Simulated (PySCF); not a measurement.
# B2PLYP/def2-TZVPP run of CF2 (SMILES F[C]F)

What is the energy change on altering one bond length of CF2 at B2PLYP/def2-TZVPP? 

The results are computed with PySCF 2.14.0.

2 further runs of the same task are left out: 2 set aside as unsound or not needed.

## 1. The molecule

The species is CF2 (3 atoms), meant as a singlet with charge 0. SMILES: `F[C]F`. The coordinates come from a PBE0-D4/def2-TZVP relaxation.

Bond lengths: F1–C2 1.296 Å, C2–F3 1.296 Å. Angles: F1–C2–F3 104.7°.

## 2. A single-point energy at B2PLYP/def2-TZVPP

Input file run.py:

```python
from pyscf import gto, dft, mp

mol = gto.Mole()
mol.atom = '''
F      0.316310     0.971410     0.281600
C      0.382340    -0.318520     0.175150
F     -0.698640    -0.652890    -0.456750
'''
mol.spin = 0
mol.verbose = 4
mol.basis = 'def2-tzvpp'
mol.max_memory = 1860
mol.build()

myscf = dft.RKS(mol, xc='0.53*HF + 0.47*B88, 0.73*LYP')
myscf.conv_tol = 1e-10
myscf.grids.level = 5
myscf.kernel()
if not myscf.converged:
    myscf = myscf.newton().run(myscf.mo_coeff, myscf.mo_occ)

pt = mp.MP2(myscf, frozen=3).run()
etot = myscf.e_tot + 0.27 * pt.e_corr
print('PT2 part  %.8f' % (0.27 * pt.e_corr))
print(f'total energy: {etot:.8f} hartree')
```

Command:

```bash
OMP_NUM_THREADS=1 python run.py
```

Output:

```text
PySCF version 2.14.0

[INPUT] num. atoms = 3
[INPUT] num. electrons = 24
[INPUT] charge = 0
[INPUT] spin (= nelec alpha-beta = 2S) = 0
[INPUT] symmetry False subgroup None
[INPUT] Mole.unit = angstrom
[INPUT] Symbol           X                Y                Z      unit          X                Y                Z       unit  Magmom
[INPUT]  1 F      0.316310000000   0.971410000000   0.281600000000 AA    0.597739270461   1.835698854664   0.532146876678 Bohr   0.0
[INPUT]  2 C      0.382340000000  -0.318520000000   0.175150000000 AA    0.722517886466  -0.601915565196   0.330985530718 Bohr   0.0
[INPUT]  3 F     -0.698640000000  -0.652890000000  -0.456750000000 AA   -1.320238259666  -1.233783289467  -0.863132407395 Bohr   0.0

nuclear repulsion = 64.9794249520572
number of shells = 33
number of NR pGTOs = 138
number of NR cGTOs = 93
basis = def2-tzvpp
ecp = {}

******** <class 'pyscf.dft.rks.RKS'> ********
method = RKS
initial guess = minao
damping factor = 0
level_shift factor = 0
DIIS = <class 'pyscf.scf.diis.CDIIS'>
diis_start_cycle = 1
diis_space = 8
diis_damp = 0
SCF conv_tol = 1e-10
SCF conv_tol_grad = None
SCF max_cycles = 50
direct_scf = True
direct_scf_tol = 1e-13
XC library pyscf.dft.libxc version 7.0.0
    S. Lehtola, C. Steigemann, M. J.T. Oliveira, and M. A.L. Marques.,  SoftwareX 7, 1–5 (2018)
XC functionals = 0.53*HF + 0.47*B88, 0.73*LYP
    A. D. Becke.,  Phys. Rev. A 38, 3098 (1988)
    C. Lee, W. Yang, and R. G. Parr.,  Phys. Rev. B 37, 785 (1988)
    B. Miehlich, A. Savin, H. Stoll, and H. Preuss.,  Chem. Phys. Lett. 157, 200 (1989)
radial grids:
    Treutler-Ahlrichs [JCP 102, 346 (1995); DOI:10.1063/1.469408] (M4) radial grids

becke partition: Becke, JCP 88, 2547 (1988); DOI:10.1063/1.454033
pruning grids: <function nwchem_prune>
grids dens level: 5
symmetrized grids: False
atomic radii adjust function: <function treutler_atomic_radii_adjust>
small_rho_cutoff = 0
Set gradient conv threshold to 1e-05
Initial guess from minao.
tot grids = 130736
init E= -237.784537306083
  HOMO = -0.277613343992464  LUMO = -0.0405104104299383  gap/eV = 6.45190
cycle= 1 E= -237.391968363974  delta_E= 0.393  |g|= 0.652  |ddm|=  1.5
  HOMO = -0.42951106909377  LUMO = -0.0855608184406513  gap/eV = 9.35936
cycle= 2 E= -237.381975245343  delta_E= 0.00999  |g|= 0.749  |ddm|= 0.682
  HOMO = -0.3905010585366  LUMO = -0.0328837443768322  gap/eV = 9.73126
cycle= 3 E= -237.466230388335  delta_E= -0.0843  |g|= 0.0548  |ddm|= 0.308
  HOMO = -0.380069764814507  LUMO = -0.0186123866386296  gap/eV = 9.83576
cycle= 4 E= -237.466717712191  delta_E= -0.000487  |g|= 0.0121  |ddm|= 0.0406
  HOMO = -0.382988833031707  LUMO = -0.0204346936658766  gap/eV = 9.86560
cycle= 5 E= -237.466761926422  delta_E= -4.42e-05  |g|= 0.00181  |ddm|= 0.017
  HOMO = -0.3825512151768  LUMO = -0.0201813955765182  gap/eV = 9.86059
cycle= 6 E= -237.466763840827  delta_E= -1.91e-06  |g|= 0.000455  |ddm|= 0.00366
  HOMO = -0.382648439139796  LUMO = -0.0202855978973311  gap/eV = 9.86040
cycle= 7 E= -237.466763919249  delta_E= -7.84e-08  |g|= 6.82e-05  |ddm|= 0.000617
  HOMO = -0.382641596237654  LUMO = -0.0202784849751403  gap/eV = 9.86040
cycle= 8 E= -237.466763921703  delta_E= -2.45e-09  |g|= 1.21e-05  |ddm|= 8.6e-05
  HOMO = -0.382640448201958  LUMO = -0.020277309374773  gap/eV = 9.86040
cycle= 9 E= -237.466763921774  delta_E= -7.11e-11  |g|= 3.19e-06  |ddm|= 1.37e-05
  HOMO = -0.382641000983334  LUMO = -0.0202779792614649  gap/eV = 9.86040
Extra cycle  E= -237.466763921778  delta_E= -3.64e-12  |g|= 2.9e-06  |ddm|= 3.2e-06
converged SCF energy = -237.466763921778

******** <class 'pyscf.mp.mp2.RMP2'> ********
nocc = 9, nmo = 90
frozen orbitals 3
E(RMP2) = -238.222829542749  E_corr = -0.756065620971657
E(SCS-RMP2) = -238.201413388542  E_corr = -0.734649466764239
E_corr(same-spin) = -0.199187628925095
E_corr(oppo-spin) = -0.556877992046562
PT2 part  -0.20413772
total energy: -237.67090164 hartree
```

It took 20 s on 1 thread of Intel Xeon at 2.50GHz (Skylake/Cascade Lake), shared host; peak memory 0.44 GiB.

## 3. The distorted shape

Input file job.py:

```python
from pyscf import gto, dft, mp

mol = gto.M(
    atom=[
    ('F', (0.856799, 1.138595, 0.597549)),
    ('C', (0.922829, -0.151335, 0.491099)),
    ('F', (-0.698640, -0.652890, -0.456750)),
],
    charge=0,
    verbose=3,
    max_memory=1860,
    basis='def2-tzvpp',
)

ks = dft.RKS(mol)
ks.xc = '0.53*HF + 0.47*B88, 0.73*LYP'
ks.grids.level = 5
ks.conv_tol = 1e-10
ks.kernel()
if not ks.converged:
    ks = ks.newton().run(ks.mo_coeff, ks.mo_occ)

pt = mp.MP2(ks, frozen=3).run()
e_final = ks.e_tot + 0.27 * pt.e_corr
print('PT2 part  %.8f' % (0.27 * pt.e_corr))
print(f'total energy: {e_final:.8f} hartree')
```

Command:

```bash
OMP_NUM_THREADS=1 python job.py
```

Output:

```text
converged SCF energy = -237.361166043102
E(RMP2) = -238.178217222672  E_corr = -0.817051179570123
E(SCS-RMP2) = -238.157673296181  E_corr = -0.796507253078702
PT2 part  -0.22060382
total energy: -237.58176986 hartree
```

Run time: 23 s. Hardware: 1 thread of Intel Xeon at 2.50GHz (Skylake/Cascade Lake), shared host; peak memory 0.45 GiB.

## 4. Outcome

At B2PLYP/def2-TZVPP, 3 core orbitals frozen:

```
                                                         quantity          value
                                        first shape: total energy  -237.67090 Eh
                            first shape: dipole moment (SCF part)         0.52 D
                   first shape: HOMO energy (SCF part's orbitals)      -10.41 eV
                   first shape: LUMO energy (SCF part's orbitals)       -0.55 eV
                 first shape: HOMO–LUMO gap (SCF part's orbitals)        9.86 eV
                                    distorted shape: total energy  -237.58177 Eh
                        distorted shape: dipole moment (SCF part)         3.89 D
               distorted shape: HOMO energy (SCF part's orbitals)      -11.19 eV
               distorted shape: LUMO energy (SCF part's orbitals)       -2.99 eV
             distorted shape: HOMO–LUMO gap (SCF part's orbitals)        8.21 eV
energy change with the C2–F3 bond stretched from 1.296 to 1.944 Å       2.425 eV
```

In words: With the C2–F3 bond stretched from 1.296 to 1.944 Å the energy rises by 2.43 eV (56 kcal/mol). The first shape isn't relaxed at this level, so the change isn't measured from a minimum.
